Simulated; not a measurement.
# C₂H₆FNO₂: one molecule under many settings, part 2 of 2

Gaussian basis; the settings change from run to run. The steps go on from the part before.

### Step 8. B3LYP5/def2-SVP

Options: coordinates scaled by 1.05, the search for lower states set to full.

Contents of in.yaml:

```yaml
crystal:
  periodic: [false, false, false]
  atoms:
    - {symbol: C, position_ang: [0.270128, -1.314408, 1.021575]}
    - {symbol: N, position_ang: [0.732851, -0.340986, -0.054903]}
    - {symbol: C, position_ang: [-0.204201, 0.754110, -0.380658]}
    - {symbol: O, position_ang: [-1.421586, 0.272499, -1.003537]}
    - {symbol: O, position_ang: [0.519015, 1.701509, -1.191462]}
    - {symbol: F, position_ang: [-0.697609, 1.450801, 0.796884]}
    - {symbol: H, position_ang: [1.023326, -2.174096, 1.088003]}
    - {symbol: H, position_ang: [-0.743805, -1.754928, 0.724104]}
    - {symbol: H, position_ang: [0.159630, -0.832505, 2.060429]}
    - {symbol: H, position_ang: [1.693119, 0.064666, 0.142714]}
    - {symbol: H, position_ang: [-1.128627, -0.336873, -1.755386]}
    - {symbol: H, position_ang: [-0.121390, 2.452250, -1.412168]}
basis:
  gaussian: {orbitals: def2-SVP}
hamiltonian: {xc: {name: B3LYP5}}
scf: {lower_state_search: full}
output: {forces: true}
```

Run with:

```sh
> dft run in.yaml --threads 4 --pin off --events-out ev --progress --plain --max-ram 10444MiB
```

What it wrote:

```text
Functional definition: B3LYP5
  name "B3LYP5"
  cite "Stephens, Devlin, Chabalowski & Frisch, J. Phys. Chem. 98, 11623 (1994) doi:10.1021/j100096a001"
  cite "Becke, Phys. Rev. A 38, 3098 (1988) doi:10.1103/PhysRevA.38.3098"
  cite "Lee, Yang & Parr, Phys. Rev. B 37, 785 (1988) doi:10.1103/PhysRevB.37.785"
  cite "Vosko, Wilk & Nusair, Can. J. Phys. 58, 1200 (1980) doi:10.1139/p80-159"
  parameter a0 = 0.2
  parameter ax = 0.72
  parameter ac = 0.81
  exchange = (1 - a0 - ax)*slater_x + ax*b88_x + a0*exact_x
  correlation = (1 - ac)*vwn5_c + ac*lyp_c
1138 factors; integrals over basis functions are off by at most 1.4e-3 eV
mean field evaluation 1: about -10450.0674 eV, gradient 7.1e1 eV
mean field evaluation 2: about -10450.3027 eV, gradient 7.1e1 eV
mean field evaluation 4: about -10459.2832 eV, gradient 8.4e0 eV
mean field evaluation 8: about -10459.4399 eV, gradient 6.6e-1 eV
mean field evaluation 16: about -10459.4408 eV, gradient 1.1e-4 eV
mean field -10459.44076000 eV, -384.3773582664 hartree, gradient 3.6e-5 eV, S^2 0.000000; 0 other end points of the search recorded, 0 dependent functions left out
the calculation of the forces begins
reference -10459.44097272 eV, -384.3773660839 hartree; 25, 25 occupied and 89, 89 virtual orbitals, 1138 factors
Total energy: -10459.44097272 eV, -384.3773660839 hartree
Atom 0 at     0.270128    -1.314408     1.021575 Å, force     0.055701     0.221577    -0.192847 eV/Å
Atom 1 at     0.732851    -0.340986    -0.054903 Å, force    -0.634714     1.096759     0.763155 eV/Å
Atom 2 at    -0.204201     0.754110    -0.380658 Å, force     0.044839     0.039413    -0.168886 eV/Å
Atom 3 at    -1.421586     0.272499    -1.003537 Å, force     2.400160    -0.210938    -0.180738 eV/Å
Atom 4 at     0.519015     1.701509    -1.191462 Å, force    -2.204695    -0.356285     0.993295 eV/Å
Atom 5 at    -0.697609     1.450801     0.796884 Å, force     0.698037    -1.064579    -1.840381 eV/Å
Atom 6 at     1.023326    -2.174096     1.088003 Å, force    -0.837525     1.058514    -0.135562 eV/Å
Atom 7 at    -0.743805    -1.754928     0.724104 Å, force     1.209019     0.611250     0.276805 eV/Å
Atom 8 at     0.159630    -0.832505     2.060429 Å, force     0.131022    -0.521083    -1.231715 eV/Å
Atom 9 at     1.693119     0.064666     0.142714 Å, force    -1.543601    -0.554425    -0.219761 eV/Å
Atom 10 at    -1.128627    -0.336873    -1.755386 Å, force    -0.345224     1.133108     1.420601 eV/Å
Atom 11 at    -0.121390     2.452250    -1.412168 Å, force     1.026980    -1.453311     0.516033 eV/Å
Dipole moment:     0.175312    -0.193871    -0.162225 e Å
```

Run time: 1.4 s. Hardware: 4 threads of Arm Neoverse V2, shared host; peak memory 0.5 GiB.

Largest force 2.444 eV/Å, dipole 1.48 D.

### Step 9. LC-wPBE/cc-pVTZ

Options: the search for lower states set to light.

Contents of in.yaml:

```yaml
crystal:
  periodic: [false, false, false]
  atoms:
    - {symbol: C, position_ang: [0.257265, -1.251817, 0.972928]}
    - {symbol: N, position_ang: [0.697953, -0.324749, -0.052288]}
    - {symbol: C, position_ang: [-0.194477, 0.718200, -0.362531]}
    - {symbol: O, position_ang: [-1.353891, 0.259523, -0.955750]}
    - {symbol: O, position_ang: [0.494300, 1.620485, -1.134726]}
    - {symbol: F, position_ang: [-0.664389, 1.381715, 0.758937]}
    - {symbol: H, position_ang: [0.974597, -2.070567, 1.036194]}
    - {symbol: H, position_ang: [-0.708385, -1.671360, 0.689623]}
    - {symbol: H, position_ang: [0.152029, -0.792862, 1.962314]}
    - {symbol: H, position_ang: [1.612494, 0.061587, 0.135918]}
    - {symbol: H, position_ang: [-1.074883, -0.320831, -1.671796]}
    - {symbol: H, position_ang: [-0.115610, 2.335476, -1.344922]}
basis:
  gaussian: {orbitals: cc-pVTZ}
hamiltonian: {xc: {name: LC-wPBE}}
scf: {lower_state_search: light}
```

Same command.

What it wrote:

```text
Functional definition: LC-wPBE
  name "LC-wPBE"
  cite "Vydrov & Scuseria, J. Chem. Phys. 125, 234109 (2006) doi:10.1063/1.2409292"
  cite "Heyd & Scuseria, J. Chem. Phys. 120, 7274 (2004) doi:10.1063/1.1668634"
  cite "Ernzerhof & Perdew, J. Chem. Phys. 109, 3313 (1998) doi:10.1063/1.476928"
  cite "Perdew, Burke & Ernzerhof, Phys. Rev. Lett. 77, 3865 (1996) doi:10.1103/PhysRevLett.77.3865"
  parent pbe
  parameter omega = 0.4/bohr
  exchange = pbe_x_sr(omega) + exact_x_lr(omega)
  correlation = pbe_c
1343 factors; their error is unknown
401 factors; integrals over basis functions are off by at most 2.0e-5 eV
mean field evaluation 1: about -10464.1108 eV, gradient 6.8e1 eV
mean field evaluation 2: about -10465.8805 eV, gradient 6.3e1 eV
mean field evaluation 4: about -10471.3096 eV, gradient 1.9e0 eV
mean field evaluation 8: about -10471.3158 eV, gradient 4.1e-2 eV
mean field evaluation 16: about -10471.2705 eV, gradient 1.2e-4 eV
mean field -10471.27053629 eV, -384.8120945267 hartree, gradient 4.7e-5 eV, S^2 0.000000; 0 other end points of the search recorded, 0 dependent functions left out
reference -10471.27053630 eV, -384.8120945269 hartree; 25, 25 occupied and 239, 239 virtual orbitals, 1343 factors
Total energy: -10471.27053630 eV, -384.8120945269 hartree
```

Run time: 2.4 s. Hardware: 4 threads of Arm Neoverse V2, shared host; peak memory 0.5 GiB.

### Step 10. RPBE/STO-3G

This run has a grid of angular degree 23, a point charge of -1.00 e beside it, D4 dispersion, relativity set to scalar.

in.yaml, as its differences from that of step 9:

```diff
@@ -16,4 +16,3 @@
 basis:
-  gaussian: {orbitals: cc-pVTZ}
-hamiltonian: {xc: {name: LC-wPBE}}
-scf: {lower_state_search: light}
+  gaussian: {orbitals: STO-3G, final_grid: {core_spheres: 8, valence_spheres: 7, degree: 23}, point_charges: [{charge: -1.00, position_ang: [6.249, -0.696, 0.582]}]}
+hamiltonian: {xc: {name: RPBE}, dispersion: d4, pseudopotentials: {relativity: scalar}}
```

Launched as before.

What it wrote:

```text
Functional definition: RPBE
  name "RPBE"
  cite "Hammer, Hansen & Nørskov, Phys. Rev. B 59, 7413 (1999) doi:10.1103/PhysRevB.59.7413"
  cite "Perdew, Burke & Ernzerhof, Phys. Rev. Lett. 77, 3865 (1996) doi:10.1103/PhysRevLett.77.3865"
  parameter kappa = 0.804
  parameter beta = 0.06672455060314922
  exchange = rpbe_x(kappa = kappa, mu = beta*pi^2/3)
  correlation = pbe_c(beta = beta)
529 factors; integrals over basis functions are off by at most 3.3e-5 eV
mean field evaluation 1: about -10332.1800 eV, gradient 3.0e1 eV
mean field evaluation 2: about -10331.0165 eV, gradient 3.8e1 eV
mean field evaluation 4: about -10334.7118 eV, gradient 9.5e-1 eV
mean field evaluation 8: about -10334.5946 eV, gradient 1.9e-2 eV
mean field -10334.59461419 eV, -379.7893470317 hartree, gradient 4.3e-5 eV, S^2 0.000000; 0 other end points of the search recorded, 0 dependent functions left out
reference -10334.59463169 eV, -379.7893476747 hartree; 25, 25 occupied and 11, 11 virtual orbitals, 529 factors
Total energy: -10335.47783760 eV, -379.8218048934 hartree
Relativity: scalar
```

Run time: 0.3 s. Hardware: 4 threads of Arm Neoverse V2, shared host; peak memory 0.5 GiB.

### Step 11. All runs side by side

| level | charge | multiplicity | geometry | functions | energy (eV) | time |
| --- | --- | --- | --- | --- | --- | --- |
| revPBE/def2-SVPD | 0 | 1 | relaxed | 177 | -10463.360 | 1.4 s |
| B3LYP/def2-TZVPP | 0 | 1 | shaken | 270 | -10477.511 | 3.9 s |
| r2SCANh/aug-cc-pVDZ | 1 | 2 | shaken | 192 | -10456.127 | 37 s |
| CAM-B3LYP/pcseg-2 | 1 | 2 | shaken | 264 | -10444.433 | 23 s |
| SVWN5/cc-pVTZ | 0 | 1 | scaled | 264 | -10402.178 | 1.7 s |
| HF/cc-pVDZ | 0 | 3 | relaxed | 114 | -10411.548 | 2.4 s |
| B3LYP5/def2-SVP | 0 | 1 | scaled | 114 | -10459.441 | 1.4 s |
| LC-wPBE/cc-pVTZ | 0 | 1 | relaxed | 264 | -10471.271 | 2.4 s |
| RPBE/STO-3G | 0 | 1 | relaxed, point charge | 36 | -10335.478 | 0.3 s |

### Step 12. Outcome

This closing draws on all 2 parts.

| quantity | value |
| --- | --- |
| runs | 9 |
| quickest | RPBE/STO-3G, 0.3 s |
| slowest | r2SCANh/aug-cc-pVDZ, 37 s |
| spread of total energies, same state and geometry | 7.9 eV |

What this shows: Run time spans a factor of 123, from RPBE/STO-3G to r2SCANh/aug-cc-pVDZ. The jobs differ in tasks and options as well as level. 
